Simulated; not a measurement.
According to PBEsol in a plane-wave PAW code, SnPd$_{3}$ in the Cu3Au type structure (Pm-3m) relaxes to a = 3.974 Å. Pd has 12 nearest neighbours from 2.81 Å (cuboctahedral); Sn has 12 nearest neighbours from 2.81 Å (cuboctahedral). Its formation energy from the elements is -0.54 eV/atom, with no fitted shifts.

Electronic character: metallic (no gap). Gap from PBEsol with spin–orbit coupling: none (metallic).

The bulk modulus is 179 GPa. The relaxed-ion elastic constants in GPa are C11 = 246, C12 = 145, C44 = 82.6. The elastic constants imply a Debye temperature near 323 K. Bader charges are Pd -0.30, Sn +0.89 e.

Measured, for comparison: ΔH_f (eV/atom) -0.60 [room temperature; 298 K; as given in Amanda Wang, Ryan Kingsbury, Matthew McDermott et al., Scientific Reports (2021), doi:10.1038/s41598-021-94550-5] against -0.54. The calculation is for a static lattice.

The workflow started from an entry of the Crystallography Open Database (COD), which files this formula under 2 space groups. Its standing as an ambient phase is unchecked. Symmetry was held in the PBEsol relaxation; whether a distortion lowers the energy is not shown. The run is not spin-polarised. As this level gives no gap, shear constants depend on the k-mesh and smearing (Fermi–Dirac, 0.1 eV here). The references are the lowest solids computed at this level, not always the standard phases. Spin–orbit coupling is left out wherever it is not named.

Potentials: the later of the program's two PAW sets.
